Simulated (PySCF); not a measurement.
# One shape, several levels: CH2Cl2 (dichloromethane)

Aim: a comparison of 6 runs (PBE/STO-3G, r2SCAN/STO-3G, BCCD(T)/STO-3G, CCSDT/STO-3G, CISD/STO-3G, FCI/STO-3G) of CH2Cl2 (dichloromethane). The job is set up through a Python script.

The results are computed with PySCF 2.14.0.

5 further runs of the same task are left out: 5 set aside as unsound or not needed.

## Step 1: The molecule

CH2Cl2 has 5 atoms, charge 0, and is taken as a singlet. SMILES: `ClCCl`. The C2–H4 distance was set to 2.389 Å, away from the relaxed value. At this shape a bond of the SMILES string is far longer than usual.

Bond lengths: Cl1–C2 1.762 Å, C2–Cl3 1.762 Å, C2–H5 1.086 Å. Angles: Cl1–C2–Cl3 112.9°, Cl1–C2–H5 108.1°, Cl3–C2–H5 108.1°.

## Step 2: A single-point energy at PBE/STO-3G (run 1)

Contents of run.py:

```python
from pyscf import gto, dft

system = gto.M(
    atom='''
Cl   2.139460   0.734178   0.801742
C    0.407620   0.990178   0.599272
Cl   0.034490   2.357298  -0.448378
H   -0.525010  -0.976700  -0.384090
H   -0.021700   1.186448   1.576992
''',
    verbose=3,
    max_memory=1860,
    basis='sto-3g',
)

calc0 = dft.RKS(system)
calc0.xc = 'pbe'
calc0.grids.level = 5
calc0.conv_tol = 1e-10
calc0.kernel()
if not calc0.converged:
    calc0 = calc0.newton().run(calc0.mo_coeff, calc0.mo_occ)

energy = calc0.e_tot
print(f'total energy: {energy:.8f} hartree')
```

Launch:

```console
$ OMP_NUM_THREADS=1 python run.py
```

The log of the run:

```text
converged SCF energy = -948.534382572359
total energy: -948.53438257 hartree
```

It took 5.1 s on 1 thread of Arm Neoverse V1, shared host; peak memory 0.22 GiB.

## Step 3: A single-point energy at r2SCAN/STO-3G (run 2)

Contents of calc.py:

```python
from pyscf import gto, dft

mol = gto.M(
    atom='''
Cl     4.042993     1.387395     1.515073
C      0.770290     1.871165     1.132460
Cl     0.065177     4.454648    -0.847312
H     -0.992125    -1.845696    -0.725825
H     -0.041007     2.242062     2.980083
''',
    max_memory=1860,
    unit='bohr',
    verbose=4,
    basis='sto-3g',
    charge=0,
)

mf = dft.RKS(mol)
mf.xc = 'r2scan'
mf.grids.level = 5
mf.conv_tol = 1e-10
mf.kernel()
if not mf.converged:
    mf = mf.newton().run(mf.mo_coeff, mf.mo_occ)

e_final = mf.e_tot
print('E(%s) = %.9f' % ('R2SCAN', e_final))
```

Launch:

```console
$ OMP_NUM_THREADS=1 python calc.py
```

The log of the run:

```text
PySCF version 2.14.0

[INPUT] num. atoms = 5
[INPUT] num. electrons = 42
[INPUT] charge = 0
[INPUT] spin (= nelec alpha-beta = 2S) = 0
[INPUT] symmetry False subgroup None
[INPUT] Mole.unit = bohr
[INPUT] Symbol           X                Y                Z      unit          X                Y                Z       unit  Magmom
[INPUT]  1 Cl     2.139459759509   0.734177816544   0.801742104480 AA    4.042993000000   1.387395000000   1.515073000000 Bohr   0.0
[INPUT]  2 C      0.407619913800   0.990177875871   0.599272024278 AA    0.770290000000   1.871165000000   1.132460000000 Bohr   0.0
[INPUT]  3 Cl     0.034490183076   2.357298204270  -0.448378200939 AA    0.065177000000   4.454648000000  -0.847312000000 Bohr   0.0
[INPUT]  4 H     -0.525009940384  -0.976700261486  -0.384090049116 AA   -0.992125000000  -1.845696000000  -0.725825000000 Bohr   0.0
[INPUT]  5 H     -0.021699969888   1.186448115870   1.576992010250 AA   -0.041007000000   2.242062000000   2.980083000000 Bohr   0.0

nuclear repulsion = 130.761375425184
number of shells = 15
number of NR pGTOs = 75
number of NR cGTOs = 25
basis = sto-3g
ecp = {}

******** <class 'pyscf.dft.rks.RKS'> ********
method = RKS
initial guess = minao
damping factor = 0
level_shift factor = 0
DIIS = <class 'pyscf.scf.diis.CDIIS'>
diis_start_cycle = 1
diis_space = 8
diis_damp = 0
SCF conv_tol = 1e-10
SCF conv_tol_grad = None
SCF max_cycles = 50
direct_scf = True
direct_scf_tol = 1e-13
XC library pyscf.dft.libxc version 7.0.0
    S. Lehtola, C. Steigemann, M. J.T. Oliveira, and M. A.L. Marques.,  SoftwareX 7, 1–5 (2018)
XC functionals = r2scan
    J. W. Furness, A. D. Kaplan, J. Ning, J. P. Perdew, and J. Sun.,  J. Phys. Chem. Lett. 11, 8208-8215 (2020)
    J. W. Furness, A. D. Kaplan, J. Ning, J. P. Perdew, and J. Sun.,  J. Phys. Chem. Lett. 11, 9248-9248 (2020)
    J. W. Furness, A. D. Kaplan, J. Ning, J. P. Perdew, and J. Sun.,  J. Phys. Chem. Lett. 11, 8208-8215 (2020)
    J. W. Furness, A. D. Kaplan, J. Ning, J. P. Perdew, and J. Sun.,  J. Phys. Chem. Lett. 11, 9248-9248 (2020)
radial grids:
    Treutler-Ahlrichs [JCP 102, 346 (1995); DOI:10.1063/1.469408] (M4) radial grids

becke partition: Becke, JCP 88, 2547 (1988); DOI:10.1063/1.454033
pruning grids: <function nwchem_prune>
grids dens level: 5
symmetrized grids: False
atomic radii adjust function: <function treutler_atomic_radii_adjust>
small_rho_cutoff = 0
Set gradient conv threshold to 1e-05
Initial guess from minao.
tot grids = 176160
init E= -948.521208946282
  HOMO = -0.225000071756945  LUMO = -0.13878459871594  gap/eV = 2.34604
cycle= 1 E= -948.898242787841  delta_E= -0.377  |g|= 0.329  |ddm|= 2.83
  HOMO = -0.192407822873674  LUMO = -0.141362087969476  gap/eV = 1.38903
cycle= 2 E= -948.764772270098  delta_E= 0.133  |g|= 0.689  |ddm|= 1.71
  HOMO = -0.159789470942211  LUMO = -0.0802182587157013  gap/eV = 2.16524
cycle= 3 E= -948.940568821198  delta_E= -0.176  |g|= 0.0985  |ddm|=  1.2
  HOMO = -0.169784795357538  LUMO = -0.0882274433195684  gap/eV = 2.21929
cycle= 4 E= -948.912274360454  delta_E= 0.0283  |g|= 0.23  |ddm|= 0.734
  HOMO = -0.163912983341464  LUMO = -0.085623727110359  gap/eV = 2.13036
cycle= 5 E= -948.946549071048  delta_E= -0.0343  |g|= 0.00154  |ddm|= 0.521
  HOMO = -0.164247462795663  LUMO = -0.0859808757809899  gap/eV = 2.12974
cycle= 6 E= -948.946549640019  delta_E= -5.69e-07  |g|= 0.00118  |ddm|= 0.00565
  HOMO = -0.164308978343093  LUMO = -0.0860449118547991  gap/eV = 2.12967
cycle= 7 E= -948.946550425847  delta_E= -7.86e-07  |g|= 0.000314  |ddm|= 0.00189
  HOMO = -0.16432335825326  LUMO = -0.0860629147678355  gap/eV = 2.12958
cycle= 8 E= -948.946550486146  delta_E= -6.03e-08  |g|= 6.82e-05  |ddm|= 0.000576
  HOMO = -0.164325170256407  LUMO = -0.0860650570084541  gap/eV = 2.12957
cycle= 9 E= -948.946550488992  delta_E= -2.85e-09  |g|= 6.23e-06  |ddm|= 0.000138
  HOMO = -0.164325347170712  LUMO = -0.0860652699723301  gap/eV = 2.12957
cycle= 10 E= -948.946550489015  delta_E= -2.34e-11  |g|= 1.54e-06  |ddm|= 1.09e-05
  HOMO = -0.16432560066817  LUMO = -0.0860655530521153  gap/eV = 2.12956
Extra cycle  E= -948.946550488923  delta_E= 9.21e-11  |g|= 1.26e-05  |ddm|= 3.02e-05
converged SCF energy = -948.946550488923
E(R2SCAN) = -948.946550489
```

Run time: 5.4 s. Hardware: 1 thread of Arm Neoverse V1, shared host; peak memory 0.23 GiB.

Run 3 isn't shown in full; the table further down has it.

## Step 4: The energy at CCSDT/STO-3G (run 4)

Contents of job.py:

```python
from pyscf import gto, cc

mol = gto.Mole()
mol.atom = '''
Cl     2.139460     0.734178     0.801742
C      0.407620     0.990178     0.599272
Cl     0.034490     2.357298    -0.448378
H     -0.525010    -0.976700    -0.384090
H     -0.021700     1.186448     1.576992
'''
mol.charge = 0
mol.basis = 'sto-3g'
mol.verbose = 3
mol.max_memory = 1860
mol.build()

mf = mol.RHF()
mf.conv_tol = 1e-10
mf.kernel()
if not mf.converged:
    mf = mf.newton().run(mf.mo_coeff, mf.mo_occ)

mycc = cc.CCSDT(mf, frozen=11)
mycc.kernel()
e_final = mycc.e_tot
print('E = %.10f Eh' % e_final)
```

Launch:

```console
$ OMP_NUM_THREADS=1 python job.py
```

The log of the run:

```text
converged SCF energy = -947.406852751819
_make_eris_incore_RCCSDT

WARN: A large `blksize` is being used, which may cause large memory consumption
      for storing contraction intermediates. If memory is sufficient, consider using
      `pyscf.cc.rccsdt_highm.RCCSDT` instead.

RCCSDT converged
E(RCCSDT) = -947.6327570225507   E_corr = -0.2259042707315553
E_corr(same-spin) = -0.00779963120784954
E_corr(oppo-spin) = -0.218104639523706
E = -947.6327570226 Eh
```

It took 1.8 s on 1 thread of Arm Neoverse V1, shared host; peak memory 0.12 GiB.

Run 5 isn't shown in full; the table further down has it.

## Step 5: A single-point energy at FCI/STO-3G (run 6)

Contents of input.py:

```python
from pyscf import gto, scf, mcscf
from pyscf import fci

mol = gto.M(
    atom='''
Cl     4.042993     1.387395     1.515073
C      0.770290     1.871165     1.132460
Cl     0.065177     4.454648    -0.847312
H     -0.992125    -1.845696    -0.725825
H     -0.041007     2.242062     2.980083
''',
    unit='bohr',
    basis='sto-3g',
    spin=0,
    verbose=3,
    max_memory=1860,
)

mf = scf.RHF(mol)
mf.conv_tol = 1e-10
mf.kernel()
if not mf.converged:
    mf = mf.newton().run(mf.mo_coeff, mf.mo_occ)

cas = mcscf.CASCI(mf, mf.mo_coeff.shape[-1] - 11, (mol.nelec[0] - 11, mol.nelec[1] - 11))  # full CI above the frozen core
cas.fcisolver = fci.direct_spin0.FCI(mol)  # even spin states alone
cas.kernel()
print('<S^2> = %.4f' % cas.fcisolver.spin_square(cas.ci, cas.ncas, cas.nelecas)[0])
e_final = cas.e_tot
print('E(%s) = %.9f' % ('FCI', e_final))
```

Launch:

```console
$ OMP_NUM_THREADS=1 python input.py
```

The log of the run:

```text
converged SCF energy = -947.406852736605
CASCI E = -947.633344894940  E(CI) = -69.5423877709420  S^2 = 0.0000000
<S^2> = 0.0000
E(FCI) = -947.633344895
```

Run time: 24 s. Hardware: 1 thread of Arm Neoverse V1, shared host; peak memory 0.34 GiB.

## Step 6: All runs side by side

| run | level | integration grid | frozen core orbitals | energy (Eh) | dipole moment (D) of the reference | HOMO energy (eV) | LUMO energy (eV) | wall time |
| --- | --- | --- | --- | --- | --- | --- | --- | --- |
| 1 | PBE/STO-3G | 5 | – | -948.534383 | 1.23 | -4.19 | -2.20 | 5.1 s |
| 2 | r2SCAN/STO-3G | 5 | – | -948.946550 | 1.30 | -4.47 | -2.34 | 5.4 s |
| 3 | BCCD(T)/STO-3G | – | 11 | -947.632795 | – | – | – | 1.2 s |
| 4 | CCSDT/STO-3G | – | 11 | -947.632757 | 2.06 | -7.37 | 1.51 | 1.8 s |
| 5 | CISD/STO-3G | – | 11 | -947.605425 | 2.06 | -7.37 | 1.51 | 0.78 s |
| 6 | FCI/STO-3G | – | 11 | -947.633345 | 2.06 | -7.37 | 1.51 | 24 s |

## Step 7: Outcome

| quantity | value |
| --- | --- |
| run 6: total energy | -947.63334 Eh |
| run 6: dipole moment (Hartree–Fock density) | 2.06 D |
| run 6: HOMO energy (Hartree–Fock orbitals) | -7.37 eV |
| run 6: LUMO energy (Hartree–Fock orbitals) | 1.51 eV |
| run 6: HOMO–LUMO gap (Hartree–Fock orbitals) | 8.88 eV |
| run 6: correlation energy (11 core orbitals frozen) | -226.5 mEh |

In words: Against full CI in this basis: BCCD(T) +0.5 mEh; CCSDT +0.6 mEh; CISD +27.9 mEh. Totals of different functionals can't be ranked against each other. In runs 1, 2, 3, 4, 5, 6 the basis is minimal, so the values are rough. In runs 1, 2, 5 a closed-shell determinant meets a far-stretched bond, which it describes badly. All runs together took 38 s, the longest 24 s.
